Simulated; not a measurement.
In plane-wave PAW HSE06, RbCl in the rock salt structure (Fm-3m) relaxes to a = 6.659 Å. Rb has 6 nearest neighbours from 3.33 Å (octahedral); Cl has 6 nearest neighbours from 3.33 Å (octahedral).

The Kohn–Sham gap is 6.18 eV (direct). The valence maximum lies at Γ and the conduction minimum at Γ. Gap from HSE06 with spin–orbit coupling: 6.13 eV (at the special points and the edges found without it).

The bulk modulus is 15.0 GPa. Bader charges are Rb +0.86, Cl -0.86 e.

Measured, for comparison: gap (eV) 8.50 [temperature not stated; as given in arXiv:cond-mat/9809176] against 6.18 (6.13 with spin–orbit coupling); a (Å) 6.532 [0 K or low temperature; as given in Klaus Doll, Hermann Stoll, Physical review. B, Condensed matter (1998), arXiv:cond-mat/9801031] against 6.659; B₀ (GPa) 18.7 [0 K or low temperature; 4 K; as given in Klaus Doll, Hermann Stoll, Physical review. B, Condensed matter (1998), arXiv:cond-mat/9801031] against 15.0. The calculation is for a static lattice.

Symmetry was held in the HSE06 relaxation. The hybrid was solved on a coarse mesh, the path and, where they were found, the r²SCAN edge points; its band edges are the extreme levels among these. Spin–orbit coupling is left out wherever it is not named.

Potentials: the later of the program's two PAW sets.
